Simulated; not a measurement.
TiAl (L1₀ or tetragonal B2, space group No. 123), plane-wave PAW PBEsol, all energies at zero smearing, with the estimated change up to a 700 eV cutoff added, with one set of potentials and settings (totals compare only within such a set). Cell of 2 atoms (1 Ti, 1 Al): -2999.273 eV.

```json
[
 {"element": "Ti", "reference phase": "P6/mmm, 3 atoms in the cell", "E (eV/atom)": "-2473.9163"},
 {"element": "Al", "reference phase": "Fm-3m, 1 atoms in the cell", "E (eV/atom)": "-524.5512"}
]
```

Formation energy per atom, worked out: (-2999.273 − 1×(-2473.9163) − 1×(-524.5512))/2 = -0.403 eV/atom (-39 kJ per mol of atoms), at 0 K, without zero-point energy or fitted corrections.

Measured, for comparison: ΔH_f (eV/atom) -0.38 [temperature not stated; as given in Rajendra R. Zope, Y. Mishin, Physical review. B, Condensed matter (2003), arXiv:cond-mat/0306298] against -0.40. The calculation is for a static lattice.

Space group P4/mmm (L1₀ or tetragonal B2). The PBEsol relaxation kept the symmetry of its start. No spin polarisation was allowed. The references are the lowest solids computed at this level, not always the standard phases.

Potentials: the earlier of the program's two PAW sets. The files were generated under PBE; for other functionals the program regenerates the frozen cores, and for LDA and PBEsol the local potential too.
